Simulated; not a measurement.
# C₂F (quartet): PBE, r2SCAN, PBE0, B3LYP, wB97M-V, B2PLYP over vertical spin and charge gaps, cc-pVTZ, part 2 of 3

Gaussian basis; cc-pVTZ, all electrons in the functionals, frozen cores in the correlation of double hybrids and RPA. The steps go on from the part before.

### 16 PBE0, charge 1, quintet

in.yaml reads:

```yaml
crystal:
  periodic: [false, false, false]
  atoms:
    - {symbol: C, position_ang: [0.000000, -0.230648, 1.382426]}
    - {symbol: C, position_ang: [0.000000, 0.503978, 0.138719]}
    - {symbol: F, position_ang: [0.000000, -0.172798, -0.961661]}
basis:
  gaussian: {orbitals: cc-pVTZ}
total_charge: 1
magnetization: {spin_polarized: true, initial_magnetization: 4}
hamiltonian: {xc: {name: PBE0}}
output: {forces: true, orbitals: {seedname: orbitals}}
```

Launch:

```console
> dft run in.yaml --threads 2 --pin off --events-out ev --progress --plain --max-ram 24576MiB --backend cuda --devices 0, --max-vram 18GiB
```

What it wrote, cut to the lines that bear on the results:

```text
Functional definition: PBE0
  name "PBE0"
  cite "Adamo & Barone, J. Chem. Phys. 110, 6158 (1999) doi:10.1063/1.478522"
  cite "Perdew, Burke & Ernzerhof, Phys. Rev. Lett. 77, 3865 (1996) doi:10.1103/PhysRevLett.77.3865"
  parent pbe
[...]
492 factors; their error is unknown
[...]
mean field -4767.53215719 eV, -175.2035752274 hartree, gradient 1.9e-5 eV, S^2 6.002862; 0 other end points of the search recorded, 0 dependent functions left out
[...]
reference -4767.53217400 eV, -175.2035758451 hartree; 12, 8 occupied and 78, 82 virtual orbitals, 492 factors
Total energy: -4767.53217400 eV, -175.2035758451 hartree
Atom 0 at     0.000000    -0.230648     1.382426 Å, force     0.000000     1.120331    -1.350910 eV/Å
Atom 1 at     0.000000     0.503978     0.138719 Å, force    -0.000000    -2.953713    -1.037572 eV/Å
Atom 2 at     0.000000    -0.172798    -0.961661 Å, force     0.000000     1.833382     2.388482 eV/Å
Dipole moment:    -0.000000     0.080473     0.582196 e Å
```

It took 2.1 s on 1 × H100 (card shared with other runs) with 2 threads of AMD EPYC 7R13, shared host; peak host memory 0.8 GiB.

From the report: ⟨S²⟩ of the determinant 6.003 (pure quintet: 6.00).

From charge 0, quartet: +1096.1 kJ/mol.

### 17 B3LYP, charge 0, quartet

in.yaml reads:

```yaml
crystal:
  periodic: [false, false, false]
  atoms:
    - {symbol: C, position_ang: [0.000000, -0.230648, 1.382426]}
    - {symbol: C, position_ang: [0.000000, 0.503978, 0.138719]}
    - {symbol: F, position_ang: [0.000000, -0.172798, -0.961661]}
basis:
  gaussian: {orbitals: cc-pVTZ}
magnetization: {spin_polarized: true, initial_magnetization: 3}
hamiltonian: {xc: {name: B3LYP}}
```

The command is unchanged.

What it wrote, cut to the lines that bear on the results:

```text
Functional definition: B3LYP
  name "B3LYP"
  cite "Stephens, Devlin, Chabalowski & Frisch, J. Phys. Chem. 98, 11623 (1994) doi:10.1021/j100096a001"
  cite "Becke, Phys. Rev. A 38, 3098 (1988) doi:10.1103/PhysRevA.38.3098"
  cite "Lee, Yang & Parr, Phys. Rev. B 37, 785 (1988) doi:10.1103/PhysRevB.37.785"
  cite "Vosko, Wilk & Nusair, Can. J. Phys. 58, 1200 (1980) doi:10.1139/p80-159"
[...]
474 factors; their error is unknown
[...]
mean field -4784.09206151 eV, -175.8121404865 hartree, gradient 1.1e-5 eV, S^2 3.754805; 1 other end points of the search recorded, 0 dependent functions left out
reference -4784.09223968 eV, -175.8121470342 hartree; 12, 9 occupied and 78, 81 virtual orbitals, 474 factors
Total energy: -4784.09223968 eV, -175.8121470342 hartree
```

Run time: 6.5 s. Hardware: 1 × H100 (card shared with other runs) with 2 threads of AMD EPYC 7R13, shared host; peak host memory 0.78 GiB.

From the report: ⟨S²⟩ of the determinant 3.755 (pure quartet: 3.75).

### 18 B3LYP, charge 0, doublet

Edit in.yaml of step 17 so:

```diff
@@ -8,3 +8,3 @@
   gaussian: {orbitals: cc-pVTZ}
-magnetization: {spin_polarized: true, initial_magnetization: 3}
+magnetization: {spin_polarized: true, initial_magnetization: 1}
 hamiltonian: {xc: {name: B3LYP}}
```

Same command.

What it wrote, cut to the lines that bear on the results:

```text
Functional definition: B3LYP
  name "B3LYP"
  cite "Stephens, Devlin, Chabalowski & Frisch, J. Phys. Chem. 98, 11623 (1994) doi:10.1021/j100096a001"
  cite "Becke, Phys. Rev. A 38, 3098 (1988) doi:10.1103/PhysRevA.38.3098"
  cite "Lee, Yang & Parr, Phys. Rev. B 37, 785 (1988) doi:10.1103/PhysRevB.37.785"
  cite "Vosko, Wilk & Nusair, Can. J. Phys. 58, 1200 (1980) doi:10.1139/p80-159"
[...]
474 factors; their error is unknown
[...]
mean field -4785.17615531 eV, -175.8519801989 hartree, gradient 8.0e-6 eV, S^2 0.835968; 2 other end points of the search recorded, 0 dependent functions left out
reference -4785.17632929 eV, -175.8519865925 hartree; 11, 10 occupied and 79, 80 virtual orbitals, 474 factors
Total energy: -4785.17632929 eV, -175.8519865925 hartree
```

Wall time 5.5 s (1 × H100 (card shared with other runs) with 2 threads of AMD EPYC 7R13, shared host); peak host memory 0.78 GiB.

From the report: ⟨S²⟩ of the determinant 0.836 (pure doublet: 0.75).

From charge 0, quartet: -104.6 kJ/mol.

### 19 B3LYP, charge 0, sextet

Edit in.yaml of step 18 so:

```diff
@@ -8,3 +8,3 @@
   gaussian: {orbitals: cc-pVTZ}
-magnetization: {spin_polarized: true, initial_magnetization: 1}
+magnetization: {spin_polarized: true, initial_magnetization: 5}
 hamiltonian: {xc: {name: B3LYP}}
```

Same command.

What it wrote, cut to the lines that bear on the results:

```text
Functional definition: B3LYP
  name "B3LYP"
  cite "Stephens, Devlin, Chabalowski & Frisch, J. Phys. Chem. 98, 11623 (1994) doi:10.1021/j100096a001"
  cite "Becke, Phys. Rev. A 38, 3098 (1988) doi:10.1103/PhysRevA.38.3098"
  cite "Lee, Yang & Parr, Phys. Rev. B 37, 785 (1988) doi:10.1103/PhysRevB.37.785"
  cite "Vosko, Wilk & Nusair, Can. J. Phys. 58, 1200 (1980) doi:10.1139/p80-159"
[...]
474 factors; their error is unknown
[...]
mean field -4779.97043278 eV, -175.6606734245 hartree, gradient 3.9e-5 eV, S^2 8.754061; 0 other end points of the search recorded, 0 dependent functions left out
reference -4779.97060571 eV, -175.6606797793 hartree; 13, 8 occupied and 77, 82 virtual orbitals, 474 factors
Total energy: -4779.97060571 eV, -175.6606797793 hartree
```

Wall time 3 s (1 × H100 (card shared with other runs) with 2 threads of AMD EPYC 7R13, shared host); peak host memory 0.78 GiB.

From the report: ⟨S²⟩ of the determinant 8.754 (pure sextet: 8.75).

From charge 0, quartet: +397.7 kJ/mol.

### 20 B3LYP, charge 1, triplet

Edit in.yaml of step 19 so:

```diff
@@ -8,3 +8,4 @@
   gaussian: {orbitals: cc-pVTZ}
-magnetization: {spin_polarized: true, initial_magnetization: 5}
+total_charge: 1
+magnetization: {spin_polarized: true, initial_magnetization: 2}
 hamiltonian: {xc: {name: B3LYP}}
```

The command is unchanged.

What it wrote, cut to the lines that bear on the results:

```text
Functional definition: B3LYP
  name "B3LYP"
  cite "Stephens, Devlin, Chabalowski & Frisch, J. Phys. Chem. 98, 11623 (1994) doi:10.1021/j100096a001"
  cite "Becke, Phys. Rev. A 38, 3098 (1988) doi:10.1103/PhysRevA.38.3098"
  cite "Lee, Yang & Parr, Phys. Rev. B 37, 785 (1988) doi:10.1103/PhysRevB.37.785"
  cite "Vosko, Wilk & Nusair, Can. J. Phys. 58, 1200 (1980) doi:10.1139/p80-159"
[...]
474 factors; their error is unknown
[...]
mean field -4774.44809113 eV, -175.4577311118 hartree, gradient 3.8e-5 eV, S^2 2.118215; 0 other end points of the search recorded, 0 dependent functions left out
reference -4774.44823082 eV, -175.4577362453 hartree; 11, 9 occupied and 79, 81 virtual orbitals, 474 factors
Total energy: -4774.44823082 eV, -175.4577362453 hartree
```

Run time: 8.5 s. Hardware: 1 × H100 (card shared with other runs) with 2 threads of AMD EPYC 7R13, shared host; peak host memory 0.78 GiB.

From the report: ⟨S²⟩ of the determinant 2.118 (pure triplet: 2.00).

From charge 0, quartet: +930.5 kJ/mol.

### 21 B3LYP, charge 1, quintet

Edit in.yaml of step 20 so:

```diff
@@ -9,3 +9,3 @@
 total_charge: 1
-magnetization: {spin_polarized: true, initial_magnetization: 2}
+magnetization: {spin_polarized: true, initial_magnetization: 4}
 hamiltonian: {xc: {name: B3LYP}}
```

The command is unchanged.

What it wrote, cut to the lines that bear on the results:

```text
Functional definition: B3LYP
  name "B3LYP"
  cite "Stephens, Devlin, Chabalowski & Frisch, J. Phys. Chem. 98, 11623 (1994) doi:10.1021/j100096a001"
  cite "Becke, Phys. Rev. A 38, 3098 (1988) doi:10.1103/PhysRevA.38.3098"
  cite "Lee, Yang & Parr, Phys. Rev. B 37, 785 (1988) doi:10.1103/PhysRevB.37.785"
  cite "Vosko, Wilk & Nusair, Can. J. Phys. 58, 1200 (1980) doi:10.1139/p80-159"
[...]
474 factors; their error is unknown
[...]
mean field -4772.39210717 eV, -175.3821750949 hartree, gradient 4.0e-5 eV, S^2 6.002791; 0 other end points of the search recorded, 0 dependent functions left out
reference -4772.39225499 eV, -175.3821805271 hartree; 12, 8 occupied and 78, 82 virtual orbitals, 474 factors
Total energy: -4772.39225499 eV, -175.3821805271 hartree
```

Wall time 2.8 s (1 × H100 (card shared with other runs) with 2 threads of AMD EPYC 7R13, shared host); peak host memory 0.78 GiB.

From the report: ⟨S²⟩ of the determinant 6.003 (pure quintet: 6.00).

From charge 0, quartet: +1128.9 kJ/mol.

### 22 wB97M-V, charge 0, quartet

Edit in.yaml of step 21 so:

```diff
@@ -8,4 +8,4 @@
   gaussian: {orbitals: cc-pVTZ}
-total_charge: 1
-magnetization: {spin_polarized: true, initial_magnetization: 4}
-hamiltonian: {xc: {name: B3LYP}}
+magnetization: {spin_polarized: true, initial_magnetization: 3}
+hamiltonian: {xc: {name: wB97M-V}}
+output: {orbitals: {seedname: orbitals}}
```

Same command.

What it wrote, cut to the lines that bear on the results:

```text
Functional definition: wB97M-V
  name "wB97M-V"
  cite "Mardirossian & Head-Gordon, J. Chem. Phys. 144, 214110 (2016) doi:10.1063/1.4952647"
  cite "Becke, J. Chem. Phys. 107, 8554 (1997) doi:10.1063/1.475007"
  cite "Vydrov & Van Voorhis, J. Chem. Phys. 133, 244103 (2010) doi:10.1063/1.3521275"
  # Of w^i u^j: cxij and so on, Table III.
[...]
  gx(w, u) = 1 - cx + cx01*u + cx10*w
[...]
      + integral(e_c_pw_mod_opposite_spin*gos(b97_w_opposite, b97_u_opposite)) + vv10(b, c)
474 factors; their error is unknown
105 factors; integrals over basis functions are off by at most 1.1e-5 eV
[...]
mean field -4782.67648454 eV, -175.7601189923 hartree, gradient 5.3e-5 eV, S^2 3.753651; 1 other end points of the search recorded, 0 dependent functions left out
reference -4782.67650900 eV, -175.7601198912 hartree; 12, 9 occupied and 78, 81 virtual orbitals, 474 factors
Total energy: -4782.67650900 eV, -175.7601198912 hartree
```

It took 4.1 s on 1 × H100 (card shared with other runs) with 2 threads of AMD EPYC 7R13, shared host; peak host memory 0.82 GiB.

From the report: ⟨S²⟩ of the determinant 3.754 (pure quartet: 3.75).

### 23 wB97M-V, charge 0, doublet

Edit in.yaml of step 22 so:

```diff
@@ -8,3 +8,3 @@
   gaussian: {orbitals: cc-pVTZ}
-magnetization: {spin_polarized: true, initial_magnetization: 3}
+magnetization: {spin_polarized: true, initial_magnetization: 1}
 hamiltonian: {xc: {name: wB97M-V}}
```

The command is unchanged.

What it wrote, cut to the lines that bear on the results:

```text
Functional definition: wB97M-V
  name "wB97M-V"
  cite "Mardirossian & Head-Gordon, J. Chem. Phys. 144, 214110 (2016) doi:10.1063/1.4952647"
  cite "Becke, J. Chem. Phys. 107, 8554 (1997) doi:10.1063/1.475007"
  cite "Vydrov & Van Voorhis, J. Chem. Phys. 133, 244103 (2010) doi:10.1063/1.3521275"
  # Of w^i u^j: cxij and so on, Table III.
[...]
  gx(w, u) = 1 - cx + cx01*u + cx10*w
[...]
      + integral(e_c_pw_mod_opposite_spin*gos(b97_w_opposite, b97_u_opposite)) + vv10(b, c)
474 factors; their error is unknown
105 factors; integrals over basis functions are off by at most 1.1e-5 eV
[...]
mean field -4783.70490684 eV, -175.7979128147 hartree, gradient 4.5e-6 eV, S^2 0.798268; 2 other end points of the search recorded, 0 dependent functions left out
reference -4783.70493168 eV, -175.7979137276 hartree; 11, 10 occupied and 79, 80 virtual orbitals, 474 factors
Total energy: -4783.70493168 eV, -175.7979137276 hartree
```

Run time: 9 s. Hardware: 1 × H100 (card shared with other runs) with 2 threads of AMD EPYC 7R13, shared host; peak host memory 0.83 GiB.

From the report: ⟨S²⟩ of the determinant 0.798 (pure doublet: 0.75).

From charge 0, quartet: -99.2 kJ/mol.

### 24 wB97M-V, charge 0, sextet

Edit in.yaml of step 23 so:

```diff
@@ -8,4 +8,4 @@
   gaussian: {orbitals: cc-pVTZ}
-magnetization: {spin_polarized: true, initial_magnetization: 1}
+magnetization: {spin_polarized: true, initial_magnetization: 5}
 hamiltonian: {xc: {name: wB97M-V}}
-output: {orbitals: {seedname: orbitals}}
+output: {forces: true, orbitals: {seedname: orbitals}}
```

The command is unchanged.

What it wrote:

```text
Functional definition: wB97M-V
  name "wB97M-V"
  cite "Mardirossian & Head-Gordon, J. Chem. Phys. 144, 214110 (2016) doi:10.1063/1.4952647"
  cite "Becke, J. Chem. Phys. 107, 8554 (1997) doi:10.1063/1.475007"
  cite "Vydrov & Van Voorhis, J. Chem. Phys. 133, 244103 (2010) doi:10.1063/1.3521275"
  # Of w^i u^j: cxij and so on, Table III.
  parameter omega = 0.3/bohr
  parameter cx = 0.15
  parameter cx01 = 1.007
  parameter cx10 = 0.259
  parameter css00 = 0.443
  parameter css04 = -1.437
  parameter css10 = -4.535
  parameter css20 = -3.390
  parameter css43 = 4.278
  parameter cos00 = 1.000
  parameter cos10 = 1.358
  parameter cos20 = 2.924
  parameter cos21 = -8.812
  parameter cos60 = -1.390
  parameter cos61 = 9.142
  parameter b = 6.0
  parameter c = 0.01
  gx(w, u) = 1 - cx + cx01*u + cx10*w
  gss(w, u) = css00 + css04*u^4 + css10*w + css20*w^2 + css43*w^4*u^3
  gos(w, u) = cos00 + cos10*w + (cos20 + cos21*u)*w^2 + (cos60 + cos61*u)*w^6
  exchange = spin_sum(e_x_unif_sr(omega)*gx(b97_w, b97_u_x)) + cx*exact_x_sr(omega) + exact_x_lr(omega)
  correlation = spin_sum(e_c_pw_mod_same_spin*gss(b97_w, b97_u_same))
      + integral(e_c_pw_mod_opposite_spin*gos(b97_w_opposite, b97_u_opposite)) + vv10(b, c)
474 factors; their error is unknown
105 factors; integrals over basis functions are off by at most 1.1e-5 eV
mean field evaluation 1: about -4776.8978 eV, gradient 1.2e1 eV
mean field evaluation 2: about -4777.9594 eV, gradient 1.2e1 eV
mean field evaluation 4: about -4778.5331 eV, gradient 1.4e0 eV
mean field evaluation 8: about -4778.5672 eV, gradient 2.6e-2 eV
mean field evaluation 16: about -4778.5595 eV, gradient 7.2e-5 eV
mean field -4778.55952442 eV, -175.6088234986 hartree, gradient 7.2e-5 eV, S^2 8.753246; 0 other end points of the search recorded, 0 dependent functions left out
the calculation of the forces begins
reference -4778.55954867 eV, -175.6088243897 hartree; 13, 8 occupied and 77, 82 virtual orbitals, 474 factors
Total energy: -4778.55954867 eV, -175.6088243897 hartree
Atom 0 at     0.000000    -0.230648     1.382426 Å, force     0.000000    -1.654710     2.795699 eV/Å
Atom 1 at     0.000000     0.503978     0.138719 Å, force    -0.000000     2.379499    -1.623426 eV/Å
Atom 2 at     0.000000    -0.172798    -0.961661 Å, force     0.000000    -0.724789    -1.172274 eV/Å
Dipole moment:    -0.000000    -0.013801     0.089554 e Å
```

It took 4.7 s on 1 × H100 (card shared with other runs) with 2 threads of AMD EPYC 7R13, shared host; peak host memory 0.83 GiB.

From the report: ⟨S²⟩ of the determinant 8.753 (pure sextet: 8.75).

From charge 0, quartet: +397.2 kJ/mol.

### 25 wB97M-V, charge 1, triplet

Edit in.yaml of step 24 so:

```diff
@@ -8,3 +8,4 @@
   gaussian: {orbitals: cc-pVTZ}
-magnetization: {spin_polarized: true, initial_magnetization: 5}
+total_charge: 1
+magnetization: {spin_polarized: true, initial_magnetization: 2}
 hamiltonian: {xc: {name: wB97M-V}}
```

Launched as before.

What it wrote:

```text
Functional definition: wB97M-V
  name "wB97M-V"
  cite "Mardirossian & Head-Gordon, J. Chem. Phys. 144, 214110 (2016) doi:10.1063/1.4952647"
  cite "Becke, J. Chem. Phys. 107, 8554 (1997) doi:10.1063/1.475007"
  cite "Vydrov & Van Voorhis, J. Chem. Phys. 133, 244103 (2010) doi:10.1063/1.3521275"
  # Of w^i u^j: cxij and so on, Table III.
  parameter omega = 0.3/bohr
  parameter cx = 0.15
  parameter cx01 = 1.007
  parameter cx10 = 0.259
  parameter css00 = 0.443
  parameter css04 = -1.437
  parameter css10 = -4.535
  parameter css20 = -3.390
  parameter css43 = 4.278
  parameter cos00 = 1.000
  parameter cos10 = 1.358
  parameter cos20 = 2.924
  parameter cos21 = -8.812
  parameter cos60 = -1.390
  parameter cos61 = 9.142
  parameter b = 6.0
  parameter c = 0.01
  gx(w, u) = 1 - cx + cx01*u + cx10*w
  gss(w, u) = css00 + css04*u^4 + css10*w + css20*w^2 + css43*w^4*u^3
  gos(w, u) = cos00 + cos10*w + (cos20 + cos21*u)*w^2 + (cos60 + cos61*u)*w^6
  exchange = spin_sum(e_x_unif_sr(omega)*gx(b97_w, b97_u_x)) + cx*exact_x_sr(omega) + exact_x_lr(omega)
  correlation = spin_sum(e_c_pw_mod_same_spin*gss(b97_w, b97_u_same))
      + integral(e_c_pw_mod_opposite_spin*gos(b97_w_opposite, b97_u_opposite)) + vv10(b, c)
474 factors; their error is unknown
105 factors; integrals over basis functions are off by at most 1.1e-5 eV
mean field evaluation 1: about -4767.0149 eV, gradient 4.4e1 eV
mean field evaluation 2: about -4751.5018 eV, gradient 8.3e1 eV
mean field evaluation 4: about -4773.0825 eV, gradient 1.9e0 eV
mean field evaluation 8: about -4773.1520 eV, gradient 1.9e-1 eV
mean field evaluation 16: about -4773.1470 eV, gradient 1.8e-3 eV
mean field -4773.14700120 eV, -175.4099169389 hartree, gradient 5.9e-5 eV, S^2 2.057539; 0 other end points of the search recorded, 0 dependent functions left out
the calculation of the forces begins
reference -4773.14702451 eV, -175.4099177953 hartree; 11, 9 occupied and 79, 81 virtual orbitals, 474 factors
Total energy: -4773.14702451 eV, -175.4099177953 hartree
Atom 0 at     0.000000    -0.230648     1.382426 Å, force     0.000000     1.279834    -0.312876 eV/Å
Atom 1 at     0.000000     0.503978     0.138719 Å, force    -0.000000    -3.823408    -1.810484 eV/Å
Atom 2 at     0.000000    -0.172798    -0.961661 Å, force    -0.000000     2.543574     2.123361 eV/Å
Dipole moment:    -0.000000     0.169399     0.382799 e Å
```

Run time: 8.5 s. Hardware: 1 × H100 (card shared with other runs) with 2 threads of AMD EPYC 7R13, shared host; peak host memory 0.83 GiB.

From the report: ⟨S²⟩ of the determinant 2.058 (pure triplet: 2.00).

From charge 0, quartet: +919.5 kJ/mol.

### 26 wB97M-V, charge 1, quintet

Edit in.yaml of step 25 so:

```diff
@@ -9,3 +9,3 @@
 total_charge: 1
-magnetization: {spin_polarized: true, initial_magnetization: 2}
+magnetization: {spin_polarized: true, initial_magnetization: 4}
 hamiltonian: {xc: {name: wB97M-V}}
```

Launched as before.

What it wrote:

```text
Functional definition: wB97M-V
  name "wB97M-V"
  cite "Mardirossian & Head-Gordon, J. Chem. Phys. 144, 214110 (2016) doi:10.1063/1.4952647"
  cite "Becke, J. Chem. Phys. 107, 8554 (1997) doi:10.1063/1.475007"
  cite "Vydrov & Van Voorhis, J. Chem. Phys. 133, 244103 (2010) doi:10.1063/1.3521275"
  # Of w^i u^j: cxij and so on, Table III.
  parameter omega = 0.3/bohr
  parameter cx = 0.15
  parameter cx01 = 1.007
  parameter cx10 = 0.259
  parameter css00 = 0.443
  parameter css04 = -1.437
  parameter css10 = -4.535
  parameter css20 = -3.390
  parameter css43 = 4.278
  parameter cos00 = 1.000
  parameter cos10 = 1.358
  parameter cos20 = 2.924
  parameter cos21 = -8.812
  parameter cos60 = -1.390
  parameter cos61 = 9.142
  parameter b = 6.0
  parameter c = 0.01
  gx(w, u) = 1 - cx + cx01*u + cx10*w
  gss(w, u) = css00 + css04*u^4 + css10*w + css20*w^2 + css43*w^4*u^3
  gos(w, u) = cos00 + cos10*w + (cos20 + cos21*u)*w^2 + (cos60 + cos61*u)*w^6
  exchange = spin_sum(e_x_unif_sr(omega)*gx(b97_w, b97_u_x)) + cx*exact_x_sr(omega) + exact_x_lr(omega)
  correlation = spin_sum(e_c_pw_mod_same_spin*gss(b97_w, b97_u_same))
      + integral(e_c_pw_mod_opposite_spin*gos(b97_w_opposite, b97_u_opposite)) + vv10(b, c)
474 factors; their error is unknown
105 factors; integrals over basis functions are off by at most 1.1e-5 eV
mean field evaluation 1: about -4764.9269 eV, gradient 4.4e1 eV
mean field evaluation 2: about -4755.3494 eV, gradient 7.2e1 eV
mean field evaluation 4: about -4771.0564 eV, gradient 2.7e0 eV
mean field evaluation 8: about -4771.1264 eV, gradient 1.2e-1 eV
mean field evaluation 16: about -4771.1201 eV, gradient 2.4e-4 eV
mean field -4771.12011061 eV, -175.3354300835 hartree, gradient 1.4e-5 eV, S^2 6.002310; 0 other end points of the search recorded, 0 dependent functions left out
the calculation of the forces begins
reference -4771.12013380 eV, -175.3354309356 hartree; 12, 8 occupied and 78, 82 virtual orbitals, 474 factors
Total energy: -4771.12013380 eV, -175.3354309356 hartree
Atom 0 at     0.000000    -0.230648     1.382426 Å, force     0.000000     1.071326    -1.290611 eV/Å
Atom 1 at     0.000000     0.503978     0.138719 Å, force    -0.000000    -2.781676    -0.922430 eV/Å
Atom 2 at     0.000000    -0.172798    -0.961661 Å, force    -0.000000     1.710350     2.213041 eV/Å
Dipole moment:    -0.000000     0.080187     0.577027 e Å
```

Run time: 6.5 s. Hardware: 1 × H100 (card shared with other runs) with 2 threads of AMD EPYC 7R13, shared host; peak host memory 0.83 GiB.

From the report: ⟨S²⟩ of the determinant 6.002 (pure quintet: 6.00).

From charge 0, quartet: +1115.0 kJ/mol.

### 27 B2PLYP, charge 0, quartet

in.yaml reads:

```yaml
crystal:
  periodic: [false, false, false]
  atoms:
    - {symbol: C, position_ang: [0.000000, -0.230648, 1.382426]}
    - {symbol: C, position_ang: [0.000000, 0.503978, 0.138719]}
    - {symbol: F, position_ang: [0.000000, -0.172798, -0.961661]}
basis:
  gaussian: {orbitals: cc-pVTZ}
magnetization: {spin_polarized: true, initial_magnetization: 3}
hamiltonian: {xc: {name: B2PLYP}}
correlation: {electrons: outside_noble_gas}
```

Same command.

What it wrote, cut to the lines that bear on the results:

```text
Functional definition: B2PLYP
  name "B2PLYP"
  cite "Grimme, J. Chem. Phys. 124, 034108 (2006) doi:10.1063/1.2148954"
  cite "Becke, Phys. Rev. A 38, 3098 (1988) doi:10.1103/PhysRevA.38.3098"
  cite "Lee, Yang & Parr, Phys. Rev. B 37, 785 (1988) doi:10.1103/PhysRevB.37.785"
[...]
556 factors; integrals over basis functions are off by at most 7.3e-4 eV
[...]
mean field -4776.56840689 eV, -175.5356512789 hartree, gradient 4.9e-6 eV, S^2 3.757738; 2 other end points of the search recorded, 0 dependent functions left out
3 core orbitals not correlated: weight in the atoms' cores, before any rotation towards them, 1.000 or more for the frozen orbitals, at most 0.000 for the correlated occupied ones
reference -4776.56851927 eV, -175.5356554086 hartree; 9, 6 occupied and 78, 81 virtual orbitals, 556 factors
second order -15.51351862 eV of doubles, -0.00000000 eV of singles
Total energy: -4780.75716929 eV, -175.6895854579 hartree
```

Run time: 1.9 s. Hardware: 1 × H100 (card shared with other runs) with 2 threads of AMD EPYC 7R13, shared host; peak host memory 0.77 GiB.

From the report: ⟨S²⟩ of the determinant 3.758 (pure quartet: 3.75).

(Part 2 of 3 ends here.)
